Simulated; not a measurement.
# Yttrium, hcp under revPBE: from relaxation to bulk modulus

Aim: take yttrium in the hcp structure, relax it, solve it on a dense k-mesh, switch on spin-orbit coupling, then scale the cell to 7 volumes from 88 to 112 % of the relaxed one and try a fit of the equation of state. The start is ferromagnetic. The k-meshes are 10×10×6 for the relaxation; 16×16×9 for the dense run; 10×10×6 for spin-orbit coupling; 16×16×9 for the volumes. It starts from a deposited cell (COD).

Program: an electronic-structure code. Level of theory: DFT revPBE, plane waves (420 eV) with PAW, scalar-relativistic; PAW files made under PBE, frozen cores solved again for the functional. These are calculated values, not measurements.

### Step 1. The system as given

It takes space group P6_3/mmc (No. 194, hexagonal). The conventional cell has a = 3.647 Å, b = 3.647 Å, c = 5.731 Å, α = 90.00°, β = 90.00°, γ = 120.00°. Y (site symmetry -6m2) is surrounded by 12 Y at 3.56 to 3.65 Å.

Structure file:

```cif
data_structure
_symmetry_space_group_name_H-M 'P6_3/mmc'
_symmetry_Int_Tables_number 194
_cell_length_a 3.6474
_cell_length_b 3.6474
_cell_length_c 5.7306
_cell_angle_alpha 90.000
_cell_angle_beta 90.000
_cell_angle_gamma 120.000
_cell_volume 66.02
loop_
_atom_site_label
_atom_site_type_symbol
_atom_site_symmetry_multiplicity
_atom_site_Wyckoff_symbol
_atom_site_fract_x
_atom_site_fract_y
_atom_site_fract_z
_atom_site_occupancy
Y1 Y 2 c 0.33333 0.66667 0.25000 1
```

Starting moments (μB): +1 ×2.

### Step 2. Relaxing cell and atoms

File input.yaml:

```yaml
crystal:
  lattice:
    - [3.647399542, 0.0, 0.0]
    - [-1.823699771, 3.1587406611, 0.0]
    - [0.0, 0.0, 5.7306]
  atoms:
    - { symbol: "Y", position: [0.3333333333, 0.6666666667, 0.25], spin: 1.0 }
    - { symbol: "Y", position: [0.6666666667, 0.3333333333, 0.75], spin: 1.0 }
hamiltonian:
  xc: revpbe
  pseudopotentials:
    kind: paw
    paw:
      "Y": "pseudopotentials/Y.paw"
basis:
  ecutwfc: 420
  fft_grid_basis: typed
kpoints:
  mp_grid: { grid: [10, 10, 6], shift: [0, 0, 0] }
magnetization:
  spin_polarized: true
scf:
  occupations: { method: fermi_dirac, width: 0.05 }
relax:
  max_steps: 60
  f_tol: 0.01
  cell: {}
```

The program printed:

```text
Engine: dft, x86_64-unknown-linux-gnu
Pseudopotentials: kind: paw
Pseudopotential: Y, paw, valence charge 11, recommended cutoff 420 eV (normal), <dir>
Functional definition: revPBE
  parameter kappa = 1.245
  parameter beta = 0.06672455060314922
  exchange = pbe_x(kappa = kappa, mu = beta*pi^2/3)
  correlation = pbe_c(beta = beta)
Crystal: 2 atoms, lattice volume = 66.023 Å³
Basis set: ecut = 420 eV, 1267 PW (Γ), exchange–correlation on 50×50×80 points (8 copies of the dense FFT grid, shifted against one another)
Bands: 16, of which v1, the nominal top of the filled ones, is band 11 counted from 1 (10 counted from 0)
Symmetry: 24 space group operations
Space group: P63/mmc (ITA 194), of the structure as read, at distance tolerance 4.0e-5 Å
Magnetic group: BNS 194.263 (UNI 1493), of the structure as read, at distance tolerance 4.0e-5 Å
k-points: 56 of 600
Non-local potential: Y, projectors of the file, l = 0: 3, l = 1: 2, l = 2: 2, l = 3: 1
PAW form: soft (Blöchl's): semilocal exchange-correlation on the pseudo side does not see the compensation charge
PAW frozen core: Y, regenerated for the run's functional, and the local potential with it (the file was generated under x = pbe(κ = 0.804, μ = 0.2195149727645171), c = pbe(β = 0.06672455060314922))
PAW one-centre angular grid: Y, 590 points (default); XC on 64 Gauss nodes
Initial density: superposition of atomic densities (chi_scale 0.1, normalization cell)
Starting moments: Σ|m| = 2 μB on 2 of 2 sites
Initial wavefunctions: pseudopotential atomic-orbital guess
Functional: x = revpbe(κ = 1.245, μ = 0.2195149727645171), c = pbe(β = 0.06672455060314922)
iter 1 solved again at ethr=8.41e-4 eV; its pass at ethr=3.10e-3 eV (dr2=1.85e-1 eV) is discarded
SCF iter   1: F=—  HF=-7706.779133 eV  |F-HF|=—  |Δ(HF+E_count)|=         —  Δρ=1.58e-2 (↑1.58e-2 ↓7.87e-3)  dr2=1.82e-1  dr2_m=6.66e-2  M=1.316 μB ∫|m|=1.316 μB  β_m=0.30  ethr=8.41e-4  ⟨swp⟩=1.0  Hψ=10306  notcnv=0
Mixer restart at iter 1: flushing history
preconditioner: auto → Kerker (q_TF=auto, 2.272 Å⁻¹)  [metal: Δε(μ)=0.009 eV  Ē_g=3.116 eV  σ=0.050 eV  W_gap=0.04  n_scr=22 (ndim 8)  ℏωp=11.2 eV  f_vac=0.000  D(μ)=2.31/eV (n_scr^D=22)]
spin=Collinear: Kerker preconditioning applied to the charge; magnetization (m = ρ↑ − ρ↓) channel mixes plain (no charge-response kernel on spin).
SCF iter   2: F=—  HF=-7707.035325 eV  |F-HF|=—  |Δ(HF+E_count)|=         —  Δρ=1.34e-2 (↑1.34e-2 ↓7.60e-3)  dr2=1.23e-1  dr2_m=5.34e-2  M=0.995 μB ∫|m|=0.995 μB  β_m=0.30  ethr=8.26e-4  ⟨swp⟩=1.3  Hψ=1849  notcnv=0
Mixer restart at iter 2: flushing history
SCF iter   3: F=—  HF=-7707.025890 eV  |F-HF|=—  |Δ(HF+E_count)|=   9.43e-3  Δρ=1.00e-2 (↑1.00e-2 ↓5.55e-3)  dr2=7.82e-2  dr2_m=2.81e-2  M=0.966 μB ∫|m|=0.966 μB  β_m=0.65  ethr=5.58e-4  ⟨swp⟩=1.0  Hψ=1792  notcnv=0
SCF iter   4: F=—  HF=-7707.022069 eV  |F-HF|=—  |Δ(HF+E_count)|=   3.82e-3  Δρ=1.03e-3 (↑9.66e-4 ↓1.03e-3)  dr2=1.83e-3  dr2_m=1.70e-4  M=0.841 μB ∫|m|=0.841 μB  β_m=0.82  ethr=3.56e-4  ⟨swp⟩=2.0  Hψ=3100  notcnv=0
SCF iter   5: F=—  HF=-7707.022567 eV  |F-HF|=—  |Δ(HF+E_count)|=   4.98e-4  Δρ=2.58e-4 (↑1.76e-4 ↓2.58e-4)  dr2=3.85e-5  dr2_m=2.15e-5  M=0.799 μB ∫|m|=0.800 μB  β_m=0.91  ethr=8.31e-6  ⟨swp⟩=2.2  Hψ=2252  notcnv=0
SCF iter   6: F=—  HF=-7707.022784 eV  |F-HF|=—  |Δ(HF+E_count)|=   2.17e-4  Δρ=2.10e-4 (↑1.94e-4 ↓2.10e-4)  dr2=3.63e-6  dr2_m=2.40e-5  M=0.775 μB ∫|m|=0.776 μB  β_m=0.96  ethr=1.75e-7  ⟨swp⟩=2.6  Hψ=3005  notcnv=0
SCF iter   7: F=—  HF=-7707.023031 eV  |F-HF|=—  |Δ(HF+E_count)|=   2.47e-4  Δρ=2.13e-4 (↑1.96e-4 ↓2.13e-4)  dr2=3.15e-6  dr2_m=2.48e-5  M=0.741 μB ∫|m|=0.741 μB  β_m=0.98  ethr=1.65e-8  ⟨swp⟩=2.9  Hψ=3335  notcnv=0
SCF iter   8: F=—  HF=-7707.023470 eV  |F-HF|=—  |Δ(HF+E_count)|=   4.38e-4  Δρ=2.22e-4 (↑2.07e-4 ↓2.22e-4)  dr2=2.39e-6  dr2_m=2.75e-5  M=0.674 μB ∫|m|=0.675 μB  β_m=0.99  ethr=1.43e-8  ⟨swp⟩=3.0  Hψ=3463  notcnv=0
SCF iter   9: F=-7707.024577 eV  HF=-7707.024450 eV  |F-HF|=1.27e-4  |Δ(HF+E_count)|=   9.80e-4  Δρ=2.94e-4 (↑2.94e-4 ↓2.93e-4)  dr2=3.02e-6  dr2_m=5.14e-5  M=0.541 μB ∫|m|=0.541 μB  β_m=0.51  ethr=1.08e-8  ⟨swp⟩=3.9  Hψ=4442  notcnv=0
SCF iter  10: F=-7707.026070 eV  HF=-7707.025860 eV  |F-HF|=2.10e-4  |Δ(HF+E_count)|=   1.41e-3  Δρ=3.90e-4 (↑3.90e-4 ↓3.68e-4)  dr2=7.23e-6  dr2_m=8.57e-5  M=0.394 μB ∫|m|=0.395 μB  β_m=0.67  ethr=1.08e-8  ⟨swp⟩=3.9  Hψ=4456  notcnv=0
SCF iter  11: F=-7707.028834 eV  HF=-7707.028736 eV  |F-HF|=9.77e-5  |Δ(HF+E_count)|=   2.88e-3  Δρ=3.10e-4 (↑3.10e-4 ↓2.79e-4)  dr2=9.55e-5  dr2_m=3.79e-5  M=0.139 μB ∫|m|=0.139 μB  β_m=1.00  ethr=1.08e-8  ⟨swp⟩=4.6  Hψ=5103  notcnv=0
SCF iter  12: F=-7707.029391 eV  HF=-7707.029408 eV  |F-HF|=1.67e-5  |Δ(HF+E_count)|=   6.72e-4  Δρ=3.24e-4 (↑1.94e-4 ↓3.24e-4)  dr2=1.38e-4  dr2_m=1.89e-5  M=0.006 μB ∫|m|=0.008 μB  β_m=0.93  ethr=1.08e-8  ⟨swp⟩=4.1  Hψ=4703  notcnv=0
SCF iter  13: F=-7707.029414 eV  HF=-7707.029414 eV  |F-HF|=4.81e-7  |Δ(HF+E_count)|=   5.88e-6  Δρ=1.55e-4 (↑1.29e-4 ↓1.55e-4)  dr2=2.53e-5  dr2_m=7.07e-6  M=0.012 μB ∫|m|=0.012 μB  β_m=0.88  ethr=1.08e-8  ⟨swp⟩=2.5  Hψ=3275  notcnv=0
SCF iter  14: F=-7707.028844 eV  HF=-7707.028739 eV  |F-HF|=1.05e-4  |Δ(HF+E_count)|=   6.75e-4  Δρ=2.45e-4 (↑2.45e-4 ↓2.34e-4)  dr2=6.95e-7  dr2_m=3.46e-5  M=0.137 μB ∫|m|=0.137 μB  β_m=0.88  ethr=1.08e-8  ⟨swp⟩=4.1  Hψ=4601  notcnv=0  recentre
SCF iter  15: F=-7707.029400 eV  HF=-7707.029394 eV  |F-HF|=6.37e-6  |Δ(HF+E_count)|=   6.55e-4  Δρ=5.35e-5 (↑5.35e-5 ↓5.31e-5)  dr2=9.97e-7  dr2_m=1.54e-6  M=0.027 μB ∫|m|=0.028 μB  β_m=0.88  ethr=3.16e-9  ⟨swp⟩=4.1  Hψ=4658  notcnv=0  recentre
SCF iter  16: F=-7707.029424 eV  HF=-7707.029424 eV  |F-HF|=5.60e-7  |Δ(HF+E_count)|=   3.01e-5  Δρ=2.17e-5 (↑2.17e-5 ↓2.00e-5)  dr2=3.24e-7  dr2_m=2.11e-7  M=-0.009 μB ∫|m|=0.009 μB  β_m=0.94  ethr=3.16e-9  ⟨swp⟩=3.1  Hψ=3547  notcnv=0
SCF iter  17: F=-7707.029427 eV  HF=-7707.029427 eV  |F-HF|=6.53e-8  |Δ(HF+E_count)|=   2.81e-6  Δρ=1.00e-5 (↑8.27e-6 ↓1.00e-5)  dr2=7.04e-8  dr2_m=3.38e-8  M=0.003 μB ∫|m|=0.003 μB  β_m=0.91  ethr=1.47e-9  ⟨swp⟩=3.0  Hψ=3419  notcnv=0
SCF iter  18: F=-7707.029427 eV  HF=-7707.029427 eV  |F-HF|=8.29e-9  |Δ(HF+E_count)|=   2.65e-7  Δρ=3.33e-6 (↑2.72e-6 ↓3.33e-6)  dr2=6.11e-9  dr2_m=3.97e-9  M=0.001 μB ∫|m|=0.001 μB  β_m=0.95  ethr=3.20e-10  ⟨swp⟩=2.0  Hψ=2926  notcnv=0
SCF iter  19: F=-7707.029427 eV  HF=-7707.029427 eV  |F-HF|=1.69e-10  |Δ(HF+E_count)|=   4.01e-8  Δρ=3.67e-7 (↑2.72e-7 ↓3.67e-7)  dr2=5.29e-11  dr2_m=4.88e-11  M=0.000 μB ∫|m|=0.000 μB  β_m=0.98  ethr=2.78e-11  ⟨swp⟩=2.4  Hψ=3153  notcnv=0
SCF iter  20: F=-7707.029427 eV  HF=-7707.029427 eV  |F-HF|=1.82e-12  |Δ(HF+E_count)|=  5.58e-10  Δρ=4.39e-8 (↑3.53e-8 ↓4.39e-8)  dr2=5.20e-13  dr2_m=8.18e-13  M=-0.000 μB ∫|m|=0.000 μB  ethr=1.00e-12  ⟨swp⟩=1.0  Hψ=5121  notcnv=0
at 6 of the mixer's solves, the last at iteration 13, it left a direction of its history that read negative out of its fit and stepped the other way along it
WARN: the starting moments were not kept: the SCF closed with an absolute magnetisation of 4.1e-6 μB, where they sum to 2 μB in size (2 sites). That is at most 0.1 of that sum. Measured as dr2_m measures the in/out step, that magnetisation stands 8.2e-13 eV from none, at or under the dr2_threshold of 1.0e-7 eV: it is no larger than a step whose dr2_m would equal this threshold. The system may hold no moment; this SCF shows only that its start led to no more than that. To try another start: raise the starting moments (crystal.atoms[].spin, magnetization.per_species, magnetization.initial_magnetization, or on a non-collinear deck that types none of these the spinor_matrix: blocks that start its atoms; where the total moment is fixed, keep their sum and leave initial_magnetization as it is; typed ones take the place of any that the run laid by itself, positive ones on a crystal's lanthanoids without a Hubbard term where scf.initial_density.shell_occupations: [] is typed) or, if the notice of its spin-set hold's release reads "site moments contracting" or "site moments show no strong build", lengthen the hold (scf.mixing.spin_hold: { on: { confirm: 4 } }). Each may lead to a state that holds a moment. A second SCF, from the converged charge density, with the starting moments and any scf.initial_density.shell_occupations laid on it anew, would have followed, and was not run: the deck does not ask for one (magnetization.retry_lost_moments is false, the default). To let it run, set magnetization.retry_lost_moments: true and run the deck again, where that key's refused combinations let it; where memory then withholds it, that run's warning says so.
SCF 1 converged in 20 iterations: F = -7707.029427 eV  dr2 = 5.20e-13
relax step   1: F+E_penalty+E_count = -7707.02942693 eV  Δ(F+E_penalty+E_count) = +0.000e0 eV  max|allowed force component| = 3.701e-17 eV/Å  Δτ_max = 0.0000 Å  P = +0.896 GPa  Ω = 66.023 Å³  (20 SCF iters, dr2 threshold 1.00e-7 eV, accepted)
[... 22 lines left out ...]
relax step   2: F+E_penalty+E_count = -7707.03477952 eV  Δ(F+E_penalty+E_count) = -5.353e-3 eV  max|allowed force component| = 7.401e-17 eV/Å  Δτ_max = 0.0000 Å  P = -0.029 GPa  Ω = 67.538 Å³  energy of the carried Pulay correction = -3.761e-5 eV  (9 SCF iters, dr2 threshold 2.00e-7 eV, accepted)
[... 15 lines left out ...]
relax step   3: F+E_penalty+E_count = -7707.03485077 eV  Δ(F+E_penalty+E_count) = -7.125e-5 eV  max|allowed force component| = 1.388e-17 eV/Å  Δτ_max = 0.0000 Å  P = -0.009 GPa  Ω = 67.500 Å³  energy of the carried Pulay correction = -3.675e-5 eV  (7 SCF iters, dr2 threshold 5.09e-8 eV, accepted)
[... 10 lines left out ...]
relax step   4: F+E_penalty+E_count = -7707.03488620 eV  Δ(F+E_penalty+E_count) = -3.543e-5 eV  max|allowed force component| = 4.626e-18 eV/Å  Δτ_max = 0.0000 Å  P = -0.010 GPa  Ω = 67.500 Å³  stress off target by 3.13e-2 GPa  SCF on the basis re-selected at this cell (its energy is not comparable with the rows above)  (4 SCF iters)
basis re-selected at this cell: Δ(F+E_penalty+E_count) = -3.543e-5 eV, ΔP = -0.000 GPa vs the last step (what re-selecting the basis moved, of the pressure what is left beyond the Pulay correction that the steps carried, after the strain that the cell walked since its last selection, with what the two solves' SCF thresholds leave and, on support functions, any second-order correction that the steps lacked; it is no measure of the basis error at this ecutwfc). This SCF's stress stands 3.13e-2 GPa from its target on what of the cell is left free (relax.cell.stress_tol is 5.00e-2 GPa) and its largest allowed force component is 4.63e-18 eV/Å (relax.f_tol is 1.00e-2 eV/Å): within both
SCF converged after 4 iterations
Magnetization: 0.0000 μB (11.0000 up, 11.0000 down)
Absolute magnetization: 0.0000 μB (∫|ρ↑−ρ↓|, with the PAW one-centre terms)
Spin contamination: 0.0000 ħ² per cell (⟨S²⟩ above its minimum at these occupations)
Per-site moments (μB) at R_I (Å): [(1.0598724091467767e-5, 1.4719875182985718), (1.0598724091345993e-5, 1.4719875182985718)]
Free energy (F): -7707.034886 eV
Harris-Foulkes:  -7707.034886 eV  (|F-HF|=1.27e-11)
Internal energy: -7707.005202 eV  (E = F + TS)
E sigma→0 (E₀):  -7707.020044 eV
Entropy (-TS):   -0.029685 eV (-14.842 meV/atom)
Fermi energy:    9.093417 eV
--- Per-component energies (eV) ---
  E_band       = -250.394307
  E_kinetic    = 607.951507
  E_local      = -1247.512535  (includes V_loc(G=0)·N_el)
  E_nonlocal   = 98.840355
  E_hartree    = 396.034391
  E_xc         = -346.030796
  E_vxc        = -396.450121  (∫ρ·V_xc dr)
  E_paw        = -5659.583445  (= ΣΔE_a)
  E_vpaw       = -105.292319  (= ΣTr[D̂ρ^β])
  E_aug_tail   = 0.000007  (compensation charges beyond the density's cutoff)
  E_ewald      = -1556.601249
  E_core_change = -0.103437  (= ΣΔE_core)
  E_smearing   = -0.029685  (= −TS)
  E_closure    = -0.000000  (closes the sum)
  Σ components = -7707.034886   (vs F -7707.034886, Δ=0.00e0)
--- Forces (eV/Å), atoms counted from 1 ---
  atom   1  Y      0.00000000    -0.00000000     0.00000000
  atom   2  Y     -0.00000000     0.00000000     0.00000000
  max |Σ_I F_I| component: 9.25e-18 eV/Å
--- Stress (GPa, compression-positive) ---
        0.001094      -0.000000       0.000000
        0.000000       0.001094       0.000000
        0.000000       0.000000      -0.031307
  P = ⅓ Tr σ = -0.0097 GPa (-0.097 kbar)
--- Relaxed structure (3 steps of the walk, 3 accepted, 1 SCFs on fresh bases) ---
  F+E_penalty+E_count = -7707.03488620 eV   max|allowed force component| = 4.626e-18 eV/Å   (the final SCF, on the basis selected at the relaxed cell)
  cell:  # Å, volume = 67.4996 Å³
    - [3.6894649260258685, 0.0, 0.0]
    - [-1.8447324630129343, 3.1951703523100767, 0.0]
    - [0.0, 0.0, 5.725900574097104]
  atoms:
    - { symbol: Y, position: [0.33333333333333337, 0.6666666666666667, 0.25] }
    - { symbol: Y, position: [0.6666666666666667, 0.33333333333333337, 0.7500000000000001] }
```

Run time: 30 s. Hardware: 2 threads of an x86-64 CPU, shared host; peak memory 0.54 GiB.

Relaxation path:

```csv
step,energy change (meV/atom),largest force (eV/Å),pressure (GPa),volume (Å³/atom)
1,0.00,0.0000,0.90,33.012
2,-2.68,0.0000,-0.03,33.769
3,-2.71,0.0000,-0.01,33.750
4,-2.73,0.0000,-0.01,33.750
```

Steps that repeat a cell are solved on a basis chosen anew, so their changes of energy are no gain of the relaxation.

Changes in the cell that was computed:

|  | before | after | change |
| --- | --- | --- | --- |
| a (Å) | 3.647 | 3.689 | +1.2 % |
| b (Å) | 3.647 | 3.689 | +1.2 % |
| c (Å) | 5.731 | 5.726 | -0.1 % |
| volume (Å³/atom) | 33.012 | 33.750 | +2.2 % |
| shortest distance (Å) | 3.556 | 3.568 | +0.4 % |
| space group (spins left aside) | P6_3/mmc | P6_3/mmc | same |

### Step 3. Single point on a dense mesh

File input.yaml:

```yaml
crystal:
  lattice:
    - [3.689464926, 0.0, 0.0]
    - [-1.844732463, 3.1951703523, 0.0]
    - [0.0, 0.0, 5.7259005741]
  atoms:
    - { symbol: "Y", position: [0.3333333333, 0.6666666667, 0.25], spin: 1.0 }
    - { symbol: "Y", position: [0.6666666667, 0.3333333333, 0.75], spin: 1.0 }
hamiltonian:
  xc: revpbe
  pseudopotentials:
    kind: paw
    paw:
      "Y": "pseudopotentials/Y.paw"
basis:
  ecutwfc: 420
  fft_grid_basis: typed
kpoints:
  mp_grid: { grid: [16, 16, 9], shift: [0, 0, 0] }
magnetization:
  spin_polarized: true
scf:
  occupations: { method: fermi_dirac, width: 0.05 }
```

The program printed (excerpt; [...] marks lines left out):

```text
[...]
[... 3 set-up lines as earlier in the session ...]
[...]
Crystal: 2 atoms, lattice volume = 67.500 Å³
Basis set: ecut = 420 eV, 1339 PW (Γ)
Bands: 16, of which v1, the nominal top of the filled ones, is band 11 counted from 1 (10 counted from 0)
[... 1 set-up line as earlier in the session ...]
Space group: P63/mmc (ITA 194), of the structure as read, at distance tolerance 4.1e-5 Å
Magnetic group: BNS 194.263 (UNI 1493), of the structure as read, at distance tolerance 4.1e-5 Å
k-points: 150 of 2304
[...]
Starting moments: Σ|m| = 2 μB on 2 of 2 sites
[...]
SCF iter   1: F=—  HF=-7707.069407 eV  |F-HF|=—  |Δ(HF+E_count)|=         —  Δρ=1.76e-2 (↑1.76e-2 ↓1.01e-2)  dr2=1.98e-1  dr2_m=9.73e-2  M=0.934 μB ∫|m|=0.934 μB  β_m=0.30  ethr=9.16e-4  ⟨swp⟩=1.0  Hψ=27618  notcnv=0
[...]
spin=Collinear: Kerker preconditioning applied to the charge; magnetization (m = ρ↑ − ρ↓) channel mixes plain (no charge-response kernel on spin).
[...]
SCF iter  17: F=-7707.033011 eV  HF=-7707.033011 eV  |F-HF|=2.73e-12  |Δ(HF+E_count)|=  2.72e-10  Δρ=1.38e-7 (↑1.38e-7 ↓1.25e-7)  dr2=4.18e-11  dr2_m=1.86e-12  M=-0.000 μB ∫|m|=0.000 μB  ethr=2.23e-12  ⟨swp⟩=2.0  Hψ=9303  notcnv=0
[...]
at 1 of the mixer's solves, the last at iteration 10, it left a direction of its history that read negative out of its fit and stepped the other way along it
WARN: the starting moments were not kept: the SCF closed with an absolute magnetisation of 2.3e-5 μB, where they sum to 2 μB in size (2 sites). That is at most 0.1 of that sum. Measured as dr2_m measures the in/out step, that magnetisation stands 2.4e-11 eV from none, at or under the [...]
SCF converged after 17 iterations
Magnetization: -0.0000 μB (11.0000 up, 11.0000 down)
Absolute magnetization: 0.0000 μB (∫|ρ↑−ρ↓|, with the PAW one-centre terms)
Spin contamination: 0.0000 ħ² per cell (⟨S²⟩ above its minimum at these occupations)
Per-site moments (μB) at R_I (Å): [(-6.459084374084489e-6, 1.4719875182963853), (-6.4590843739383716e-6, 1.4719875182963853)]
Free energy (F): -7707.033011 eV
[...]
E sigma→0 (E₀):  -7707.016575 eV
Entropy (-TS):   -0.032870 eV (-16.435 meV/atom)
Fermi energy:    9.099921 eV
[...]
```

It took 27 s on 2 threads of an x86-64 CPU, shared host; peak memory 0.64 GiB.

### Step 4. With spin-orbit coupling

File input.yaml:

```yaml
crystal:
  lattice:
    - [3.689464926, 0.0, 0.0]
    - [-1.844732463, 3.1951703523, 0.0]
    - [0.0, 0.0, 5.7259005741]
  atoms:
    - { symbol: "Y", position: [0.3333333333, 0.6666666667, 0.25], spin: 1.0, spin_axis: [0, 0, 1] }
    - { symbol: "Y", position: [0.6666666667, 0.3333333333, 0.75], spin: 1.0, spin_axis: [0, 0, 1] }
hamiltonian:
  xc: revpbe
  pseudopotentials:
    kind: paw_fr
    paw:
      "Y": "pseudopotentials/Y.paw"
basis:
  ecutwfc: 420
  fft_grid_basis: typed
kpoints:
  mp_grid: { grid: [10, 10, 6], shift: [0, 0, 0] }
magnetization:
  noncollinear: true
  spin_orbit: true
scf:
  occupations: { method: fermi_dirac, width: 0.05 }
```

The program printed (excerpt; [...] marks lines left out):

```text
[...]
Pseudopotentials: kind: paw_fr
Pseudopotential: Y, paw_fr, valence charge 11, recommended cutoff 420 eV (normal), <dir>
[... 1 set-up line as earlier in the session ...]
[...]
Crystal: 2 atoms, lattice volume = 67.500 Å³
Basis set: ecut = 420 eV, 1339 PW (Γ)
Bands: 30, of which v1, the nominal top of the filled ones, is band 22 counted from 1 (21 counted from 0)
Symmetry: 12 space group operations + 12 with time reversal
Magnetic group: BNS 194.270 (UNI 1500), of the structure as read, at distance tolerance 4.1e-5 Å
k-points: 56 of 600 (time reversal used)
Projection manifold: j_resolved (fully-relativistic pseudo-atomic orbitals)
[...]
Starting moments: Σ|m| = 2 μB on 2 of 2 sites
[...]
SCF iter   1: F=—  HF=-7708.269689 eV  |F-HF|=—  |Δ(HF+E_count)|=         —  Δρ=5.55e-2  dr2=1.94e-1  dr2_m=4.77e-1  ethr=8.42e-4  |M|=8.25e-1 ∫|m|=8.25e-1 μB  |m|>n=0.0e0 m-floor=0.0e0 τ_xc=2.7e-15 mc-row=0.0e0  β_m=0.30  ⟨swp⟩=1.0  Hψ=10514  notcnv=0
[...]
spin-set hold released at iteration 7 (site moments contracting): the magnetisation degrees of freedom join the quasi-Newton model from the next iteration; the mixer history was flushed
[...]
SCF iter  19: F=-7708.479245 eV  HF=-7708.479245 eV  |F-HF|=8.19e-12  |Δ(HF+E_count)|=  3.43e-10  Δρ=1.53e-7  dr2=2.36e-12  dr2_m=4.17e-12  ethr=1.00e-12  |M|=2.79e-5 ∫|m|=2.86e-5 μB  |m|>n=0.0e0 m-floor=0.0e0 τ_xc=1.5e-11 mc-row=0.0e0  ⟨swp⟩=2.7  Hψ=3377  notcnv=0
WARN: the starting moments were not kept: the SCF closed with an absolute magnetisation of 2.8e-5 μB, where they sum to 2 μB in size (2 sites). That is at most 0.1 of that sum. Measured as dr2_m measures the in/out step, that magnetisation stands 3.8e-11 eV from none, at or under the [...]
SCF converged after 19 iterations
Magnetization: |M| = 0.0000 μB,  M = (-0.0000, +0.0000, +0.0000) μB
Absolute magnetization: 0.0000 μB (∫|m|, with the PAW one-centre terms)
  site 0: m = (-0.0000, -0.0000, +0.0000) μB, |m| = 0.0000 μB  (R = 1.47 Å)
  site 1: m = (+0.0000, +0.0000, +0.0000) μB, |m| = 0.0000 μB  (R = 1.47 Å)
Free energy (F): -7708.479245 eV
[...]
E sigma→0 (E₀):  -7708.464376 eV
Entropy (-TS):   -0.029739 eV (-14.870 meV/atom)
Fermi energy:    9.093782 eV
[...]
```

Wall time 43 s (2 threads of an x86-64 CPU, shared host); peak memory 0.67 GiB.

Side by side:

```csv
,scalar-relativistic,with spin-orbit coupling
k-mesh,16×16×9,10×10×6
gap on the mesh,none (levels filled in part),none (levels filled in part)
magnetic state,non-magnetic,non-magnetic
```

The meshes differ, so small differences between the columns need not come from spin-orbit coupling.

(Part 1 of 2 ends here.)
